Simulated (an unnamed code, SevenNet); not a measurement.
## Ladder of methods for the enthalpy of formation of rock-salt ZrC

Reference value: -1.019 eV/atom (measured, 298 K, copied from a table, unchecked, not corrected to a static lattice; as tabulated in Wang et al. (2021), doi:10.1038/s41598-021-94550-5).

What do SevenNet-l3i5, LDA, PBE, PBEsol, PBE-D3(BJ), rVV10, r²SCAN, HSE06, PBE0 give, and how far is each from the reference?


| level (code) | value (eV/atom) | difference (eV/atom) |
|---|---|---|
| SevenNet-l3i5 | -0.808 | +0.211 |
| LDA (unnamed code) | -0.937 | +0.082 |
| PBE (unnamed code) | -0.859 | +0.160 |
| PBEsol (unnamed code) | -0.923 | +0.096 |
| PBE-D3(BJ) (unnamed code) | -0.921 | +0.098 |
| rVV10 (unnamed code) | -0.832 | +0.187 |
| r²SCAN (unnamed code) | -1.009 | +0.010 |
| HSE06 (unnamed code) | -0.982 | +0.037 |
| PBE0 (unnamed code) | -0.983 | +0.036 |

Once the reference is moved by up to 0.100 eV/atom (a margin picked here for doubts on the reference and the settings, and for temperature and zero-point motion) and values within 0.010 eV/atom count as equal, the nearest can be r²SCAN (+0.010 eV/atom), PBE0 (+0.036 eV/atom), HSE06 (+0.037 eV/atom), LDA (+0.082 eV/atom), PBEsol (+0.096 eV/atom) or PBE-D3(BJ) (+0.098 eV/atom). Farthest off among them: SevenNet-l3i5 (+0.211 eV/atom).

The reference isn't brought to a static lattice, while the calculations are for one, so the differences are not the levels' errors alone.  HSE06: exact exchange on metals is sensitive to the k mesh and can open a false gap. Each level is taken at its own relaxed cell. The unnamed code's density-functional and Hartree–Fock values are scalar-relativistic unless marked +SOC, with PAW data made under PBE.

Machine-learned potentials (SevenNet-l3i5) are trained on DFT data: a solid inside that data is no test of them.

Differences are worked out from the printed values.

The unnamed code is a program for electronic structure.
